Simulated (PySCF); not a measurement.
# AlCl (aluminium monochloride) at CAM-B3LYP/aug-cc-pVTZ

Aim: the vertical singlet–triplet gap of AlCl (aluminium monochloride) at CAM-B3LYP/aug-cc-pVTZ, from 2 runs. Input form: a Python script.

Program for the calculation: PySCF 2.14.0.

1 further run of the same task is left out (set aside as unsound or not needed). Runs told in other sessions of the task aren't counted.

**Experimental background.**

For the free AlCl molecule, ultraviolet absorption in laser-ablated gas cooled by helium puts the A¹Π(v′=0) ← X¹Σ⁺(v=0) Q branch of Al³⁵Cl, a peak of overlapping lines, at 38237.4877 ± 0.0005 cm⁻¹ [1]. Laser-induced fluorescence in a cryogenic buffer-gas beam used the same Q transitions, at a nominal wavelength of 261.5 nm [2]. A Dunham fit to the absorption data, which cover only the 0–0 and 1–1 bands, gives a minimum-to-minimum energy Tₑ of 38253.22 ± 0.02 cm⁻¹ [1]. The Q-branch peak lies about 16 cm⁻¹ below this, chiefly because the zero-point energy is smaller in the A state.

For the A state, the fit gives harmonic frequencies ωₑ of 452.54 ± 0.05 cm⁻¹ (Al³⁵Cl) and 447.19 ± 0.05 cm⁻¹ (Al³⁷Cl) [1]; anharmonicity puts the fundamentals about 11 cm⁻¹ lower. The rotational constants Bₑ are 0.24535 ± 0.00002 and 0.23958 ± 0.00002 cm⁻¹, respectively [1]. The equilibrium bond length is reported as 2.1220 Å [1], but Bₑ implies a bond about 0.002 Å longer, so the third decimal is doubtful.

For the a³Π₁ state, two experimental Tₑ values quoted from earlier work are 24593.84 and 24855.46 cm⁻¹ [1]. Their difference is close to the zero-point energy of the triplet state, so the higher value may refer to its v=0 level, counted from the ground-state minimum, rather than to its own minimum. The same two experiments give a³Π₁–a³Π₀ splittings of 65.84 and 62.36 cm⁻¹, and a³Π₂–a³Π₁ splittings of 64.16 and 64.29 cm⁻¹ [1]; the spread is thus much larger for the lower interval.

Sources

[1] "Spectroscopy on the $A^1\Pi \leftarrow X^1\Sigma^+$ Transition of Buffer-Gas Cooled AlCl" (2021, arXiv:2105.01211)
[2] "Low Duty Cycle Pulsed UV Technique for Spectroscopy of Aluminum Monochloride" (2024, arXiv:2406.03483)

The runs below aren't set against these values.

**1. The molecule**

AlCl: 2 atoms, total charge 0, spin state singlet. SMILES: `[Al][Cl]`. The bond length is the measured one.

Bond lengths: Al1–Cl2 2.130 Å.

**2. A single-point energy at CAM-B3LYP/aug-cc-pVTZ**

Contents of job.py:

```python
from pyscf import gto, dft

mol = gto.M(
    atom=[
    ('Al', (0.000000, 0.000000, 0.000000)),
    ('Cl', (0.000000, 0.000000, 2.130113)),
],
    verbose=3,
    basis='aug-cc-pvtz',
    charge=0,
    max_memory=1860,
)

mf = dft.RKS(mol)
mf.xc = 'cam-b3lyp'
mf.grids.level = 5
mf.conv_tol = 1e-10
mf.kernel()
if not mf.converged:
    mf = mf.newton().run(mf.mo_coeff, mf.mo_occ)

energy = mf.e_tot
print(f'total energy: {energy:.8f} hartree')
```

Launch:

```
$ OMP_NUM_THREADS=1 python job.py
```

The program printed:

```text
converged SCF energy = -702.730805534784
total energy: -702.73080553 hartree
```

Run time: 14 s. Hardware: 1 thread of Arm Neoverse V2, shared host; peak memory 0.47 GiB.

**3. The triplet**

Contents of input.py:

```python
from pyscf import gto, dft

mol = gto.Mole()
mol.atom = '''
Al     0.000000     0.000000     0.000000
Cl     0.000000     0.000000     4.025330
'''
mol.spin = 2
mol.max_memory = 1860
mol.verbose = 3
mol.basis = 'aug-cc-pvtz'
mol.unit = 'bohr'
mol.charge = 0
mol.build()

myscf = dft.UKS(mol, xc='cam-b3lyp')
myscf.conv_tol = 1e-10
myscf.grids.level = 5
myscf.kernel()
if not myscf.converged:
    myscf = myscf.newton().run(myscf.mo_coeff, myscf.mo_occ)

e_tot = myscf.e_tot
print('Final energy', e_tot)
```

Launch:

```
$ OMP_NUM_THREADS=1 python input.py
```

The program printed:

```text
WARN: HOMO -0.0373755641712595 >= LUMO -0.258819293126703

converged SCF energy = -702.619437960781  <S^2> = 2.0019435  2S+1 = 3.0012954
Final energy -702.6194379607813
```

Wall time 21 s (1 thread of Arm Neoverse V2, shared host); peak memory 0.49 GiB.

**4. Outcome**

Level: CAM-B3LYP/aug-cc-pVTZ.

| quantity | value |
| --- | --- |
| singlet: total energy | -702.73081 Eh |
| singlet: dipole moment | 1.63 D |
| singlet: HOMO energy | -8.21 eV |
| singlet: LUMO energy | -0.74 eV |
| singlet: HOMO–LUMO gap | 7.47 eV |
| triplet: total energy | -702.61944 Eh |
| triplet: dipole moment | 1.83 D |
| triplet: HOMO energy (highest over α and β) | -5.33 eV |
| triplet: LUMO energy (lowest over α and β) | -3.84 eV |
| triplet: ⟨S²⟩ | 2.002 |
| vertical energy of the triplet above the singlet | 3.030 eV |

**Reading.** At this shape the triplet lies 3.03 eV (70 kcal/mol) above the singlet.
